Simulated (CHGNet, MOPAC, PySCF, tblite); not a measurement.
## Ladder of methods for the lattice parameter a of zinc-blende AlAs

Reference value: 5.649 Å (measured, static lattice: zero-point anharmonic expansion removed; as tabulated in Mejia-Rodriguez and Trickey (2018), arXiv:1807.09216).

### Question
Which of these levels comes closest to the reference?
(A) PBE (PySCF)
(B) CHGNet 0.3.0 (CHGNet)
(C) GFN2-xTB (tblite)
(D) PM7 semi-empirical Hartree-Fock (MOPAC) (MOPAC)

### Answer
D, PM7 semi-empirical Hartree-Fock (MOPAC) (MOPAC)

```csv
level (code),value (Å),error (%)
GFN2-xTB (tblite),5.785,+2.41
PM7 semi-empirical Hartree-Fock (MOPAC) (MOPAC),5.643,-0.11
CHGNet 0.3.0 (CHGNet),5.734,+1.50
PBE (PySCF),5.737 ± 0.02,+1.56
```

The best agreement in this table is that of PM7 semi-empirical Hartree-Fock (MOPAC) (-0.11 %). Farthest off: GFN2-xTB (+2.41 %). Of these only PM7 semi-empirical Hartree-Fock (MOPAC) lands within 1 %.

A ± on a computed value is a rough bar: the spread of its extrapolation, a floor set from checks against published values, or a statistical error. GFN2-xTB, PM7 semi-empirical Hartree-Fock (MOPAC): the method was fitted mainly to molecules. GFN2-xTB, PM7 semi-empirical Hartree-Fock (MOPAC): the run uses a supercell at the zone centre in place of a k mesh.

Machine-learned potentials (CHGNet 0.3.0) are trained on DFT data, which may include these solids.

Differences are worked out from the printed values.
